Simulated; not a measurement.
# [Tb(NH3)6]3+ (TbN6H18 (+3)) (septet): trial inputs and their diagnosis

Aim: try 3 inputs for [Tb(NH3)6]3+ (TbN6H18 (+3)) (septet) as typed, read how each ends, and find what has to change.

Method: the settings change from run to run; program: unnamed code, Gaussian basis.

1 further run of the same task is left out (it didn't finish).

## 1. The molecule

The structure was relaxed beforehand with r2SCAN-D4/def2-SVP. Tb takes a core potential in def2 sets; no spin-orbit term is included.

25 atoms, charge 3, spin multiplicity 7.

Atoms are counted from 1 here; the program's logs count them from 0.

Bond lengths: Tb1–N2 2.501 Å, Tb1–N6 2.501 Å, Tb1–N10 2.501 Å, Tb1–N14 2.501 Å, Tb1–N18 2.501 Å, Tb1–N22 2.500 Å, N2–H3 1.031 Å, N2–H4 1.031 Å, N2–H5 1.031 Å, N6–H7 1.031 Å, N6–H8 1.031 Å, N6–H9 1.031 Å, N10–H11 1.031 Å, N10–H12 1.031 Å, N10–H13 1.031 Å, N14–H15 1.031 Å, N14–H16 1.031 Å, N14–H17 1.031 Å and more. Angles: N2–Tb1–N6 179.6°, N2–Tb1–N10 90.0°, N2–Tb1–N14 90.5°, N2–Tb1–N18 89.4°, N2–Tb1–N22 90.2°, N6–Tb1–N10 90.3°, N6–Tb1–N14 89.1°, N6–Tb1–N18 90.5°, N6–Tb1–N22 90.0°, N10–Tb1–N14 179.4°, N10–Tb1–N18 90.1°, N10–Tb1–N22 89.6°, N14–Tb1–N18 90.0°, N14–Tb1–N22 90.2°, N18–Tb1–N22 179.5°, Tb1–N2–H3 115.4°, Tb1–N2–H4 115.4°, Tb1–N2–H5 115.7° and more.

## 2. Input 1

The input, in.yaml:

```yaml
crystal:
  periodic: [false, false, false]
  atoms:
    - {symbol: Tb, position_ang: [-0.016218, -0.027491, 0.004131]}
    - {symbol: N, position_ang: [0.023296, -0.026451, 2.536089]}
    - {symbol: H, position_ang: [0.841329, 0.415769, 2.950160]}
    - {symbol: H, position_ang: [-0.083110, -0.862288, 2.947806]}
    - {symbol: H, position_ang: [-0.788251, 0.620437, 2.916000]}
    - {symbol: N, position_ang: [-0.007535, 0.019286, -2.473194]}
    - {symbol: H, position_ang: [-0.843288, -0.495418, -2.925083]}
    - {symbol: H, position_ang: [0.774501, -0.517786, -2.952106]}
    - {symbol: H, position_ang: [0.032783, 0.900687, -2.929391]}
    - {symbol: N, position_ang: [2.480621, 0.039815, -0.024212]}
    - {symbol: H, position_ang: [2.952067, 0.939623, -0.021386]}
    - {symbol: H, position_ang: [2.930890, -0.522461, -0.792959]}
    - {symbol: H, position_ang: [2.912814, -0.478989, 0.779870]}
    - {symbol: N, position_ang: [-2.472850, 0.015919, -0.022529]}
    - {symbol: H, position_ang: [-2.972349, 0.603238, -0.771998]}
    - {symbol: H, position_ang: [-2.952710, 0.369888, 0.794234]}
    - {symbol: H, position_ang: [-2.969657, -0.931477, -0.172823]}
    - {symbol: N, position_ang: [0.043046, 2.495832, -0.009501]}
    - {symbol: H, position_ang: [0.339733, 2.940205, 0.911442]}
    - {symbol: H, position_ang: [-0.935853, 2.926481, -0.180425]}
    - {symbol: H, position_ang: [0.697010, 2.943218, -0.744888]}
    - {symbol: N, position_ang: [-0.033642, -2.492217, 0.012626]}
    - {symbol: H, position_ang: [-0.243786, -2.923284, -0.944291]}
    - {symbol: H, position_ang: [-0.708491, -2.970892, 0.619653]}
    - {symbol: H, position_ang: [0.884683, -2.938773, 0.294005]}
basis:
  gaussian: {orbitals: def2-mTZVPP}
total_charge: 4
magnetization: {spin_polarized: true, initial_magnetization: 1}
hamiltonian: {xc: {name: B2GP-PLYP}}
scf: {lower_state_search: light}
```

Launch:

```
dft run in.yaml --threads 4 --pin off --events-out ev --progress --plain --max-ram 6963MiB
```

The program printed:

```text
Functional definition: B2GP-PLYP
  name "B2GP-PLYP"
  cite "Karton, Tarnopolsky, Lamère, Schatz & Martin, J. Phys. Chem. A 112, 12868 (2008) doi:10.1021/jp801805p"
  cite "Becke, Phys. Rev. A 38, 3098 (1988) doi:10.1103/PhysRevA.38.3098"
  cite "Lee, Yang & Parr, Phys. Rev. B 37, 785 (1988) doi:10.1103/PhysRevB.37.785"
  parameter a = 0.65
  parameter c = 0.36
  exchange = (1 - a)*b88_x + a*exact_x
  correlation = (1 - c)*lyp_c + c*(mp2_os + mp2_ss)
basis functions trapped inside cores are left out: 1
2850 factors; integrals over basis functions are off by at most 1.2e-3 eV
mean field evaluation 1: about -31074.9167 eV, gradient 5.1e2 eV
mean field evaluation 2: about -31075.0688 eV, gradient 5.1e2 eV
mean field evaluation 4: about -31429.2503 eV, gradient 3.1e2 eV
mean field evaluation 8: about -31537.9011 eV, gradient 6.1e0 eV
mean field evaluation 16: about -31538.2208 eV, gradient 3.8e0 eV
mean field evaluation 32: about -31543.4749 eV, gradient 4.7e-1 eV
mean field evaluation 64: about -31543.5416 eV, gradient 2.1e-6 eV
mean field evaluation 96: about -31462.1600 eV, gradient 8.8e1 eV
mean field evaluation 128: about -31538.6363 eV, gradient 1.9e-1 eV
mean field evaluation 160: about -31108.5141 eV, gradient 2.2e2 eV
mean field evaluation 192: about -31533.9829 eV, gradient 1.5e-1 eV
Error: SIGTERM received: run cancelled behind 199 evaluations of the mean field
```

It took 16 min on 4 threads of Arm Neoverse V1, shared host.

What is wrong: The run was stopped at its time limit, after 199 evaluations of the mean field. It gives no final result. The size of the job: 25 atoms, 303 basis functions. Remedy: allow more time or more cores. The input also asks for charge 4 and multiplicity 2, not those of the species named; set them back first. Its coordinates are also moved off the relaxed structure.

## 3. Input 2

The input, in.yaml:

```yaml
crystal:
  periodic: [false, false, false]
  atoms:
    - {symbol: Tb, position_ang: [0.000674, -0.000169, 0.000506]}
    - {symbol: N, position_ang: [-0.004832, 0.016350, 2.501605]}
    - {symbol: H, position_ang: [0.837617, 0.414237, 2.942543]}
    - {symbol: H, position_ang: [-0.082975, -0.908977, 2.948967]}
    - {symbol: H, position_ang: [-0.768087, 0.549766, 2.943338]}
    - {symbol: N, position_ang: [-0.009936, -0.008996, -2.500077]}
    - {symbol: H, position_ang: [-0.827382, -0.460215, -2.936674]}
    - {symbol: H, position_ang: [0.784270, -0.490177, -2.947357]}
    - {symbol: H, position_ang: [0.004850, 0.920134, -2.946040]}
    - {symbol: N, position_ang: [2.501536, -0.019353, 0.004449]}
    - {symbol: H, position_ang: [2.949674, 0.908464, -0.023838]}
    - {symbol: H, position_ang: [2.945842, -0.512532, -0.783982]}
    - {symbol: H, position_ang: [2.939040, -0.460877, 0.826730]}
    - {symbol: N, position_ang: [-2.499915, 0.012294, -0.026963]}
    - {symbol: H, position_ang: [-2.931759, 0.571585, -0.777411]}
    - {symbol: H, position_ang: [-2.953024, 0.379319, 0.822935]}
    - {symbol: H, position_ang: [-2.944719, -0.910250, -0.143129]}
    - {symbol: Xx, position_ang: [0.015045, 2.500437, 0.012003]}
    - {symbol: H, position_ang: [0.301873, 2.934896, 0.901624]}
    - {symbol: H, position_ang: [-0.894071, 2.947176, -0.178869]}
    - {symbol: H, position_ang: [0.639812, 2.948566, -0.674472]}
    - {symbol: N, position_ang: [-0.001455, -2.500625, 0.008271]}
    - {symbol: H, position_ang: [-0.211099, -2.944828, -0.897932]}
    - {symbol: H, position_ang: [-0.680654, -2.944193, 0.644192]}
    - {symbol: H, position_ang: [0.889646, -2.942012, 0.279563]}
basis:
  gaussian: {orbitals: def2-TZVP}
total_charge: 3
magnetization: {spin_polarized: true, initial_magnetization: 6}
hamiltonian: {xc: {name: revPBE0}, dispersion: d4}
output: {forces: true}
```

Same command.

The program printed:

```text
Error: YAML parse error: error: line 21 column 16: `Xx` is not an element symbol (H … Og, case-exact)
  --> <input>:21:16
   |
19 |     - {symbol: H, position_ang: [-2.953024, 0.379319, 0.822935]}
20 |     - {symbol: H, position_ang: [-2.944719, -0.910250, -0.143129]}
21 |     - {symbol: Xx, position_ang: [0.015045, 2.500437, 0.012003]}
   |                ^ `Xx` is not an element symbol (H … Og, case-exact)
22 |     - {symbol: H, position_ang: [0.301873, 2.934896, 0.901624]}
23 |     - {symbol: H, position_ang: [-0.894071, 2.947176, -0.178869]}
   |
```

It took 0.05 s on 4 threads of Arm Neoverse V1, shared host.

**Diagnosis.** The program refused the input. An element symbol is wrong. Fix: correct the symbol.

## 4. Input 3

The input, in.yaml:

```yaml
crystal:
  periodic: [false, false, false]
  atoms:
    - {symbol: Tb, position_ang: [0.000674, -0.000169, 0.000506]}
    - {symbol: N, position_ang: [-0.004832, 0.016350, 2.501605]}
    - {symbol: H, position_ang: [0.837617, 0.414237, 2.942543]}
    - {symbol: H, position_ang: [-0.082975, -0.908977, 2.948967]}
    - {symbol: H, position_ang: [-0.768087, 0.549766, 2.943338]}
    - {symbol: N, position_ang: [-0.009936, -0.008996, -2.500077]}
    - {symbol: H, position_ang: [-0.827382, -0.460215, -2.936674]}
    - {symbol: H, position_ang: [0.784270, -0.490177, -2.947357]}
    - {symbol: H, position_ang: [0.004850, 0.920134, -2.946040]}
    - {symbol: N, position_ang: [2.501536, -0.019353, 0.004449]}
    - {symbol: H, position_ang: [2.949674, 0.908464, -0.023838]}
    - {symbol: H, position_ang: [2.945842, -0.512532, -0.783982]}
    - {symbol: H, position_ang: [2.939040, -0.460877, 0.826730]}
    - {symbol: N, position_ang: [-2.499915, 0.012294, -0.026963]}
    - {symbol: H, position_ang: [-2.931759, 0.571585, -0.777411]}
    - {symbol: H, position_ang: [-2.953024, 0.379319, 0.822935]}
    - {symbol: H, position_ang: [-2.944719, -0.910250, -0.143129]}
    - {symbol: N, position_ang: [0.015045, 2.500437, 0.012003]}
    - {symbol: H, position_ang: [0.301873, 2.934896, 0.901624]}
    - {symbol: H, position_ang: [-0.894071, 2.947176, -0.178869]}
    - {symbol: H, position_ang: [0.639812, 2.948566, -0.674472]}
    - {symbol: N, position_ang: [-0.001455, -2.500625, 0.008271]}
    - {symbol: H, position_ang: [-0.211099, -2.944828, -0.897932]}
    - {symbol: H, position_ang: [-0.680654, -2.944193, 0.644192]}
    - {symbol: H, position_ang: [0.889646, -2.942012, 0.279563]}
basis:
  gaussian: {orbitals: "6-311G**", final_grid: {core_spheres: 20, valence_spheres: 16, degree: 47}}
total_charge: 3
magnetization: {spin_polarized: true, initial_magnetization: 6}
hamiltonian: {xc: {name: revPBE0}, dispersion: d3bjatm}
scf: {omitted_lower_state_checks: [starts]}
output: {forces: true}
```

Same command.

The program printed:

```text
Error: <dir> can't be read: No such file or directory (os error 2)
```

It took 0.05 s on 4 threads of Arm Neoverse V1, shared host.

What is wrong: The program refused the input before any cycle. Its message: «<dir> can't be read: No such file or directory (os error 2)» The basis set isn't in the library under that name. Fix: name a listed orbital basis.

## 5. How the tries ended

```
input                  level    ended                                               cause    time
    1  B2GP-PLYP/def2-mTZVPP  timeout                                      the time limit  16 min
    2      revPBE0/def2-TZVP  refused                          an element symbol is wrong  0.05 s
    3       revPBE0/6-311G**  refused  the basis set isn't in the library under that name  0.05 s
```

In words: 1 timeout, 2 refused. A refusal costs next to no computing time.
